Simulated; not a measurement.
Zinc-blende InP, relaxed (plane waves) with several semilocal functionals. Each gives its own volume and its own bulk modulus:

```json
[
 {"level": "PBEsol-D3(BJ)", "V0 (Å³/atom)": "24.694", "bulk modulus B0 (GPa)": "71.90", "ln V0": "3.2066", "ln B0": "4.2753"},
 {"level": "PBEsol", "V0 (Å³/atom)": "25.389", "bulk modulus B0 (GPa)": "66.78", "ln V0": "3.2343", "ln B0": "4.2014"},
 {"level": "r²SCAN+rVV10", "V0 (Å³/atom)": "25.489", "bulk modulus B0 (GPa)": "70.64", "ln V0": "3.2382", "ln B0": "4.2576"},
 {"level": "PBE-D4", "V0 (Å³/atom)": "25.560", "bulk modulus B0 (GPa)": "65.47", "ln V0": "3.2410", "ln B0": "4.1816"},
 {"level": "PBE-D3(BJ)", "V0 (Å³/atom)": "25.588", "bulk modulus B0 (GPa)": "65.09", "ln V0": "3.2421", "ln B0": "4.1758"},
 {"level": "revPBE", "V0 (Å³/atom)": "27.014", "bulk modulus B0 (GPa)": "55.68", "ln V0": "3.2964", "ln B0": "4.0196"}
]
```

**Question.** Fit a straight line to ln B0 against ln V0. What does it predict for r²SCAN-D4, whose volume is 25.512 Å³/atom?

**Answer.** With x = ln V0 and y = ln B0: means 3.24310 and 4.18522; Σ(Δx Δy) = -0.01260, Σ(Δx²) = 0.004280, so the slope is -2.94. At x = 3.2391 the line gives y = 4.18522 + (-2.94) × (3.2391 − 3.24310) = 4.1970, or 66.49 GPa. The run with r²SCAN-D4 gives 70.15 GPa, +5.5 % from the line. The rows used scatter about it by up to 6.0 %, while the largest value lies 29 % above the smallest.

Measured: 72 GPa (measured, 0 K value with the zero-point phonon effect removed; as tabulated in Mejia-Rodriguez and Trickey (2018), arXiv:1807.09216).

The program's density-functional and Hartree–Fock values are scalar-relativistic unless marked +SOC, with PAW data made under PBE.

The program is a first-principles code.
